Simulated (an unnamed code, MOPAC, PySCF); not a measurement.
**How well does each level of theory give the band gap of diamond?**

Reference value: 5.48 eV (measured, low temperature, zero-point motion not removed; as tabulated in arXiv:1206.3780).

**Question.** What do PM6 semi-empirical Hartree-Fock (MOPAC), PBE, PBE-D3(BJ), r²SCAN, B3LYP (VWN-RPA form), Hartree–Fock, G0W0@Hartree–Fock give, and how far is each from the reference?

**Answer.** 
```
level (code)                                   value (eV)  cell (Å³/atom)  difference (eV)
---------------------------------------  ----------------  --------------  ---------------
PM6 semi-empirical Hartree-Fock (MOPAC)              9.91            5.80            +4.43
PBE (unnamed code)                              4.14 (indirect)            5.67            -1.34
PBE-D3(BJ) (unnamed code)                                  4.16            5.63            -1.32
r²SCAN (unnamed code)                           4.35 (indirect)            5.67            -1.13
B3LYP (VWN-RPA form) (unnamed code)             5.98 (indirect)            5.67            +0.50
Hartree–Fock (unnamed code)                    12.56 (indirect)            5.67            +7.08
G0W0@Hartree–Fock (PySCF)                      7.17 ± 0.1            5.67            +1.69
```

Leaving aside PM6 semi-empirical Hartree-Fock (MOPAC) (doubt noted below): Once the reference is moved by up to 0.38 eV (a margin picked here for doubts on the reference and the settings, and for temperature and zero-point motion) and values within 0.03 eV count as equal, the nearest can be B3LYP (VWN-RPA form) (+0.50 eV) or r²SCAN (-1.13 eV). Farthest off among them: Hartree–Fock (+7.08 eV).

Semilocal Kohn–Sham gaps run low as a rule, and all computed gaps are for a static lattice, while measured ones hold electron–phonon shifts unless said otherwise.  A ± on a computed value is a rough bar: the spread of its extrapolation, a floor set from checks against published values, or a statistical error. PM6 semi-empirical Hartree-Fock (MOPAC), PBE-D3(BJ): the gap is read on the k mesh or supercell of the run alone and can be too large. PM6 semi-empirical Hartree-Fock (MOPAC): the method was fitted mainly to molecules. PM6 semi-empirical Hartree-Fock (MOPAC): gaps of these semi-empirical methods are Hartree–Fock-like level differences, and their formation enthalpies are fitted 298 K values. Values are at the measured cell; PM6 semi-empirical Hartree-Fock (MOPAC) at the level's own equilibrium cell; PBE-D3(BJ) at the level's own relaxed cell. Cutoffs and k meshes differ between the levels. The unnamed code's density-functional and Hartree–Fock values are scalar-relativistic unless marked +SOC, with PAW data made under PBE.

Differences are worked out from the printed values.

The unnamed code is a quantum-chemistry and plane-wave program.
